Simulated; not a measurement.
**CHAl (triplet): correlated methods under varied settings at distance Al1–H3 = 1.296 Å**

What do other methods and options give for CHAl (triplet) at this geometry, and how long do they take?

Computed with an electronic-structure code, Gaussian basis. Level: the settings change from run to run.

16 further runs of the same task are left out: 1 for a known fault of the program, 14 that didn't finish, 1 set aside as unsound or not needed.

## (1) The geometry

The geometry derives from a PBE0/def2-TZVP stationary point (not a proven minimum). One bond is set to the value named and the two fragments are kept rigid.

3 atoms, charge 0, spin multiplicity 3.

Atoms are counted from 1 here; the program's logs count them from 0.

Bond lengths: Al1–C2 1.916 Å, Al1–H3 1.296 Å. Angles: C2–Al1–H3 180.0°.

## (2) CASSCF(4,3)/6-31G

The input, in.yaml:

```yaml
crystal:
  periodic: [false, false, false]
  atoms:
    - {symbol: Al, position_ang: [0.000000, 0.000000, 0.206733]}
    - {symbol: C, position_ang: [0.000000, 0.000000, -1.709467]}
    - {symbol: H, position_ang: [0.000000, 0.000000, 1.502733]}
basis:
  gaussian: {orbitals: 6-31G}
magnetization: {spin_polarized: false, initial_magnetization: 2}
correlation: {active_space: {window: {electrons: 4, orbitals: 3}}}
```

Command:

```bash
$ dft run in.yaml --threads 1 --pin off --events-out ev --progress --plain --max-ram 2393MiB
```

The program printed:

```text
Functional definition: HF
  name "HF"
  cite "Fock, Z. Phys. 61, 126 (1930) doi:10.1007/BF01340294"
  parent pbe
  exchange = exact_x
  correlation = 0
297 factors; integrals over basis functions are off by at most 1.5e-4 eV
mean field evaluation 1: about -7620.7848 eV, gradient 1.2e1 eV
mean field evaluation 2: about -7620.7871 eV, gradient 1.2e1 eV
mean field evaluation 4: about -7621.3671 eV, gradient 3.4e0 eV
mean field evaluation 8: about -7621.4132 eV, gradient 1.2e-1 eV
mean field evaluation 16: about -7620.8314 eV, gradient 1.5e-1 eV
mean field evaluation 32: about -7621.4078 eV, gradient 8.0e-1 eV
mean field evaluation 64: about -7620.8319 eV, gradient 1.5e-5 eV
mean field -7621.41351392 eV, -280.0817806568 hartree, gradient 3.9e-6 eV, S^2 2.000000; 9 other end points of the search recorded, 0 dependent functions left out
reference -7621.41351392 eV, -280.0817806568 hartree; 11, 9 occupied and 13, 15 virtual orbitals, 297 factors
state -7621.41351392 eV, -280.0817806568 hartree
Total energy: -7621.41351392 eV, -280.0817806568 hartree
```

Run time: 0.75 s. Hardware: 1 thread of Arm Neoverse V1, shared host.

From the report: 9 determinants; active occupations 2.00, 1.00, 1.00. With so small a space the active step adds no correlation: the energy is the mean field's.

## (3) CASSCF(4,4)/6-31G

Edit in.yaml of step 2 so:

```diff
@@ -9,2 +9,5 @@
 magnetization: {spin_polarized: false, initial_magnetization: 2}
-correlation: {active_space: {window: {electrons: 4, orbitals: 3}}}
+hamiltonian: {pseudopotentials: {relativity: none}}
+correlation: {active_space: {window: {electrons: 4, orbitals: 4}, states: [{multiplicity: 3, weights: [1, 1]}, {multiplicity: 5, weights: [1]}], root: 0}}
+accuracy: high
+output: {forces: true}
```

The command is unchanged.

The program printed, shortened:

```text
Functional definition: HF
  name "HF"
  cite "Fock, Z. Phys. 61, 126 (1930) doi:10.1007/BF01340294"
  parent pbe
[...]
522 factors; integrals over basis functions are off by at most 3.9e-9 eV
[...]
mean field -7621.41369293 eV, -280.0817872354 hartree, gradient 3.5e-8 eV, S^2 2.000000; 9 other end points of the search recorded, 0 dependent functions left out
reference -7621.41369293 eV, -280.0817872354 hartree; 11, 9 occupied and 13, 15 virtual orbitals, 522 factors
state -7622.02471057 eV, -280.1042417195 hartree
state -7621.15180541 eV, -280.0721630465 hartree
state -7620.86329685 eV, -280.0615605525 hartree
[...]
Total energy: -7622.02471057 eV, -280.1042417195 hartree
Atom 0 at     0.000000     0.000000     0.206733 Å, force    -0.000000    -0.000000    -8.747039 eV/Å
Atom 1 at     0.000000     0.000000    -1.709467 Å, force     0.000000     0.000000     1.786897 eV/Å
Atom 2 at     0.000000     0.000000     1.502733 Å, force     0.000000     0.000000     6.960142 eV/Å
Dipole moment:     0.000000    -0.000000     0.390931 e Å
```

Wall time 0.84 s (1 thread of Arm Neoverse V1, shared host).

From the report: 36 determinants; active occupations (of the averaged states) 1.32, 1.23, 1.00, 0.45.

## (4) CISDT/6-31G

The input, in.yaml:

```yaml
crystal:
  periodic: [false, false, false]
  atoms:
    - {symbol: Al, position_ang: [0.000000, 0.000000, 0.206733]}
    - {symbol: C, position_ang: [0.000000, 0.000000, -1.709467]}
    - {symbol: H, position_ang: [0.000000, 0.000000, 1.502733]}
basis:
  gaussian: {orbitals: 6-31G}
magnetization: {spin_polarized: false, initial_magnetization: 2}
correlation: {active_space: {ras: {orbitals: [3, 2, 13], electrons: 8, max_holes: 3, max_particles: 3}, fixed_orbitals: true}}
```

Same command.

The program printed:

```text
Functional definition: HF
  name "HF"
  cite "Fock, Z. Phys. 61, 126 (1930) doi:10.1007/BF01340294"
  parent pbe
  exchange = exact_x
  correlation = 0
297 factors; integrals over basis functions are off by at most 1.5e-4 eV
mean field evaluation 1: about -7620.7848 eV, gradient 1.2e1 eV
mean field evaluation 2: about -7620.7871 eV, gradient 1.2e1 eV
mean field evaluation 4: about -7621.3671 eV, gradient 3.4e0 eV
mean field evaluation 8: about -7621.4132 eV, gradient 1.2e-1 eV
mean field evaluation 16: about -7620.8314 eV, gradient 1.5e-1 eV
mean field evaluation 32: about -7621.4078 eV, gradient 8.0e-1 eV
mean field evaluation 64: about -7620.8319 eV, gradient 1.5e-5 eV
mean field -7621.41351392 eV, -280.0817806568 hartree, gradient 3.9e-6 eV, S^2 2.000000; 9 other end points of the search recorded, 0 dependent functions left out
reference -7621.41351392 eV, -280.0817806568 hartree; 11, 9 occupied and 13, 15 virtual orbitals, 297 factors
state -7624.54094265 eV, -280.1967115429 hartree
Total energy: -7624.54094265 eV, -280.1967115429 hartree
```

Run time: 1.5 s. Hardware: 1 thread of Arm Neoverse V1, shared host.

From the report: 46,900 determinants.

## (5) NEVPT2(6,4)/def2-mTZVP

The input, in.yaml:

```yaml
crystal:
  periodic: [false, false, false]
  atoms:
    - {symbol: Al, position_ang: [0.000000, 0.000000, 0.206733]}
    - {symbol: C, position_ang: [0.000000, 0.000000, -1.709467]}
    - {symbol: H, position_ang: [0.000000, 0.000000, 1.502733]}
basis:
  gaussian: {orbitals: def2-mTZVP}
magnetization: {spin_polarized: false, initial_magnetization: 2}
correlation: {method: sc_nevpt2, electrons: outside_noble_gas, active_space: {window: {electrons: 6, orbitals: 4}, states: [{multiplicity: 3, weights: [1, 1, 1]}], root: 0}}
```

Launched as before.

The program printed, shortened:

```text
Functional definition: HF
  name "HF"
  cite "Fock, Z. Phys. 61, 126 (1930) doi:10.1007/BF01340294"
  parent pbe
[...]
691 factors; integrals over basis functions are off by at most 1.8e-7 eV
[...]
mean field -7623.01084361 eV, -280.1404814404 hartree, gradient 2.1e-6 eV, S^2 2.000000; 9 other end points of the search recorded, 0 dependent functions left out
reference -7623.01084361 eV, -280.1404814404 hartree; 11, 9 occupied and 33, 35 virtual orbitals, 691 factors
state -7622.89071152 eV, -280.1360666676 hartree
state -7622.01096553 eV, -280.1037365987 hartree
state -7622.01096553 eV, -280.1037365987 hartree
state -7622.89071152 eV, -280.1360666676 hartree; corrected -7626.43269241 eV, -280.2662320642 hartree
state -7622.01096553 eV, -280.1037365987 hartree; corrected -7625.75072660 eV, -280.2411702829 hartree
state -7622.01096553 eV, -280.1037365987 hartree; corrected -7625.75072660 eV, -280.2411702829 hartree
WARN: 1 active orbitals are nearly empty or full. The corrections depend on them more than the energy does, and are more stable in an active space without them
Total energy: -7626.43269241 eV, -280.2662320642 hartree
```

Wall time 1.2 s (1 thread of Arm Neoverse V1, shared host).

From the report: 2 determinants; active occupations (of the averaged states) 2.00, 1.33, 1.33, 1.33. The report marks this result as in doubt.

## (6) CCSD(T) on ROHF/def2-mTZVP

Edit in.yaml of step 5 so:

```diff
@@ -9,2 +9,4 @@
 magnetization: {spin_polarized: false, initial_magnetization: 2}
-correlation: {method: sc_nevpt2, electrons: outside_noble_gas, active_space: {window: {electrons: 6, orbitals: 4}, states: [{multiplicity: 3, weights: [1, 1, 1]}], root: 0}}
+correlation: {method: ccsd_t, electrons: valence}
+accuracy: high
+scf: {lower_state_search: full}
```

The command is unchanged.

The program printed, shortened:

```text
Functional definition: HF
  name "HF"
  cite "Fock, Z. Phys. 61, 126 (1930) doi:10.1007/BF01340294"
  parent pbe
[...]
762 factors; integrals over basis functions are off by at most 3.6e-9 eV
[...]
mean field -7623.01084365 eV, -280.1404814418 hartree, gradient 1.9e-8 eV, S^2 2.000000; 17 other end points of the search recorded, 0 dependent functions left out
[...]
determinant -7623.01084365 eV, -280.1404814418 hartree, with singles and doubles -7627.49981370 eV, -280.3054480482 hartree
determinant -7622.22959129 eV, -280.1117709472 hartree, with singles and doubles -7626.92422296 eV, -280.2842954790 hartree
determinant -7620.38346629 eV, -280.0439271048 hartree, with singles and doubles -7624.44470464 eV, -280.1931748613 hartree
determinant -7619.91964124 eV, -280.0268818487 hartree, with singles and doubles -7624.13956058 eV, -280.1819610238 hartree
unrestricted determinant -7623.12855800 eV, -280.1448073643 hartree, S^2 2.7082
6 core orbitals not correlated: weight in the atoms' cores, before any rotation towards them, 1.000 or more for the frozen orbitals, at most 0.000 for the correlated occupied ones
reference -7623.01084365 eV, -280.1404814418 hartree; 5, 3 occupied and 33, 35 virtual orbitals, 762 factors
second order -3.77440626 eV of doubles, -0.05173200 eV of singles
cycle   1  -4.48925549 eV  change   -2.9e-4 eV  update   1.2e-3
[...]
cycle  24  -4.48956273 eV  change  -2.8e-10 eV  update  4.0e-10
perturbative correction -0.22295818 eV, -0.0081935618 hartree
Total energy: -7627.72336455 eV, -280.3136633908 hartree
```

Wall time 7 s (1 thread of Arm Neoverse V1, shared host).

From the report: correlation -4.7125 eV; T1 0.034; largest double amplitude 0.06.

## (7) MP2 on ROHF/STO-3G

Edit in.yaml of step 6 so:

```diff
@@ -7,6 +7,5 @@
 basis:
-  gaussian: {orbitals: def2-mTZVP}
+  gaussian: {orbitals: STO-3G}
 magnetization: {spin_polarized: false, initial_magnetization: 2}
-correlation: {method: ccsd_t, electrons: valence}
-accuracy: high
+correlation: {method: mp2, electrons: valence}
 scf: {lower_state_search: full}
```

The command is unchanged.

The program printed, shortened:

```text
Functional definition: HF
  name "HF"
  cite "Fock, Z. Phys. 61, 126 (1930) doi:10.1007/BF01340294"
  parent pbe
[...]
169 factors; integrals over basis functions are off by at most 4.9e-5 eV
[...]
mean field -7529.96769832 eV, -276.7212089177 hartree, gradient 8.0e-6 eV, S^2 2.000000; 9 other end points of the search recorded, 0 dependent functions left out
[...]
6 core orbitals not correlated: weight in the atoms' cores, before any rotation towards them, 0.999 or more for the frozen orbitals, at most 0.000 for the correlated occupied ones
reference -7529.96769832 eV, -276.7212089177 hartree; 5, 3 occupied and 4, 6 virtual orbitals, 169 factors
second order -1.37944182 eV of doubles, -0.02870279 eV of singles
Total energy: -7531.37584292 eV, -276.7729572775 hartree
```

Run time: 0.27 s. Hardware: 1 thread of Arm Neoverse V1, shared host.

## (8) CCSDT(Q) on UHF/STO-3G

Edit in.yaml of step 7 so:

```diff
@@ -8,4 +8,3 @@
   gaussian: {orbitals: STO-3G}
-magnetization: {spin_polarized: false, initial_magnetization: 2}
-correlation: {method: mp2, electrons: valence}
-scf: {lower_state_search: full}
+magnetization: {spin_polarized: true, initial_magnetization: 2}
+correlation: {method: ccsdt_q, electrons: all}
```

Same command.

The program printed, shortened:

```text
Functional definition: HF
  name "HF"
  cite "Fock, Z. Phys. 61, 126 (1930) doi:10.1007/BF01340294"
  parent pbe
[...]
240 factors; integrals over basis functions are off by at most 2.4e-8 eV
[...]
mean field -7530.03222666 eV, -276.7235802907 hartree, gradient 1.6e-6 eV, S^2 2.015890; 12 other end points of the search recorded, 0 dependent functions left out
determinant -7530.03222666 eV, -276.7235802907 hartree, with singles and doubles -7532.28311396 eV, -276.8062988732 hartree
determinant -7529.14244699 eV, -276.6908814908 hartree, with singles and doubles -7531.10568287 eV, -276.7630290786 hartree
determinant -7527.61212658 eV, -276.6346432529 hartree, with singles and doubles -7531.03239876 eV, -276.7603359374 hartree
determinant -7524.09978328 eV, -276.5055670175 hartree, with singles and doubles -7526.16377516 eV, -276.5814173201 hartree
reference -7530.03222666 eV, -276.7235802907 hartree; 11, 9 occupied and 4, 6 virtual orbitals, 240 factors
second order -1.53825136 eV of doubles, -0.00000000 eV of singles
cycle   1  -1.84696130 eV  change   -3.1e-1 eV  update   9.7e-2
[...]
cycle  17  -2.41358318 eV  change   -1.3e-6 eV  update   1.2e-6
perturbative correction -0.00735453 eV, -0.0002702741 hartree
Total energy: -7532.45316438 eV, -276.8125481108 hartree
```

Run time: 7 s. Hardware: 1 thread of Arm Neoverse V1, shared host; peak memory 0.29 GiB.

From the report: ⟨S²⟩ of the determinant 2.016 (pure triplet: 2.00); correlation -2.4209 eV; T1 0.035; largest double amplitude 0.11.

## (9) CISD/STO-3G

Edit in.yaml of step 8 so:

```diff
@@ -8,3 +8,4 @@
   gaussian: {orbitals: STO-3G}
-magnetization: {spin_polarized: true, initial_magnetization: 2}
-correlation: {method: ccsdt_q, electrons: all}
+magnetization: {spin_polarized: false, initial_magnetization: 2}
+correlation: {active_space: {ras: {orbitals: [3, 2, 4], electrons: 8, max_holes: 2, max_particles: 2}, fixed_orbitals: true}}
+accuracy: high
```

Same command.

The program printed:

```text
Functional definition: HF
  name "HF"
  cite "Fock, Z. Phys. 61, 126 (1930) doi:10.1007/BF01340294"
  parent pbe
  exchange = exact_x
  correlation = 0
245 factors; integrals over basis functions are off by at most 6.6e-9 eV
mean field evaluation 1: about -7528.3943 eV, gradient 1.8e1 eV
mean field evaluation 2: about -7528.4019 eV, gradient 1.8e1 eV
mean field evaluation 4: about -7529.7760 eV, gradient 4.3e0 eV
mean field evaluation 8: about -7529.9686 eV, gradient 7.4e-2 eV
mean field evaluation 16: about -7527.4956 eV, gradient 1.2e0 eV
mean field evaluation 32: about -7527.5087 eV, gradient 6.3e-5 eV
mean field -7529.96775568 eV, -276.7212110257 hartree, gradient 7.5e-8 eV, S^2 2.000000; 3 other end points of the search recorded, 0 dependent functions left out
reference -7529.96775568 eV, -276.7212110257 hartree; 11, 9 occupied and 4, 6 virtual orbitals, 245 factors
state -7532.05401659 eV, -276.7978797003 hartree
Total energy: -7532.05401659 eV, -276.7978797003 hartree
```

Wall time 0.15 s (1 thread of Arm Neoverse V1, shared host).

From the report: 386 determinants.

## (10) NEVPT2(16,9)/6-31G

The input, in.yaml:

```yaml
crystal:
  periodic: [false, false, false]
  atoms:
    - {symbol: Al, position_ang: [0.000000, 0.000000, 0.206733]}
    - {symbol: C, position_ang: [0.000000, 0.000000, -1.709467]}
    - {symbol: H, position_ang: [0.000000, 0.000000, 1.502733]}
basis:
  gaussian: {orbitals: 6-31G}
magnetization: {spin_polarized: false, initial_magnetization: 2}
correlation: {method: sc_nevpt2, electrons: all, active_space: {window: {electrons: 16, orbitals: 9}}}
```

Same command.

The program printed, shortened:

```text
Functional definition: HF
  name "HF"
  cite "Fock, Z. Phys. 61, 126 (1930) doi:10.1007/BF01340294"
  parent pbe
[...]
297 factors; integrals over basis functions are off by at most 1.5e-4 eV
[...]
mean field -7621.41351392 eV, -280.0817806568 hartree, gradient 3.9e-6 eV, S^2 2.000000; 9 other end points of the search recorded, 0 dependent functions left out
reference -7621.41351392 eV, -280.0817806568 hartree; 11, 9 occupied and 13, 15 virtual orbitals, 297 factors
state -7621.41355402 eV, -280.0817821306 hartree
state -7621.41355402 eV, -280.0817821306 hartree; corrected -7623.27572567 eV, -280.1502156764 hartree
WARN: 7 active orbitals are nearly empty or full. The corrections depend on them more than the energy does, and are more stable in an active space without them
Total energy: -7623.27572567 eV, -280.1502156764 hartree
```

Wall time 1.1 s (1 thread of Arm Neoverse V1, shared host).

From the report: 8 determinants; active occupations 2.00, 2.00, 2.00, 2.00, 2.00, 2.00, 2.00, 1.00, 1.00. The report marks this result as in doubt.

## (11) All runs side by side

Where basis and cores are those of an earlier FCI/6-31G run (-7624.7130 eV), and the state is the same kind, the miss against it is given. † marks a result that the program doubts.

| level | correlated | functions | energy (eV) | from FCI (meV) | time |
| --- | --- | --- | --- | --- | --- |
| CASSCF(4,3)/6-31G |  | 24 | -7621.4135 | 3299.5 | 0.75 s |
| CASSCF(4,4)/6-31G (lowest root of an average) |  | 24 | -7622.0247 |  | 0.84 s |
| CISDT/6-31G | outside noble gas | 24 | -7624.5409 | 172.1 | 1.5 s |
| NEVPT2(6,4)/def2-mTZVP (lowest root of an average) † | outside noble gas | 44 | -7626.4327 |  | 1.2 s |
| CCSD(T) on ROHF/def2-mTZVP | valence | 44 | -7627.7234 |  | 7 s |
| MP2 on ROHF/STO-3G | valence | 15 | -7531.3758 |  | 0.27 s |
| CCSDT(Q) on UHF/STO-3G | all | 15 | -7532.4532 |  | 7 s |
| CISD/STO-3G | outside noble gas | 15 | -7532.0540 |  | 0.15 s |
| NEVPT2(16,9)/6-31G † | all | 24 | -7623.2757 |  | 1.1 s |

## (12) Summary of results

| quantity | value |
| --- | --- |
| runs | 9 |
| quickest | CISD/STO-3G, 0.15 s |
| slowest | CCSD(T) on ROHF/def2-mTZVP, 7 s |

**Reading.** Total energies in different bases, with other cores or another treatment of relativity can't be set against each other. CCSD(T) on ROHF/def2-mTZVP took 47 times as long as CISD/STO-3G; the jobs differ in more than the method. Hartree-Fock, CASSCF and CASCI lack dynamic correlation by design.
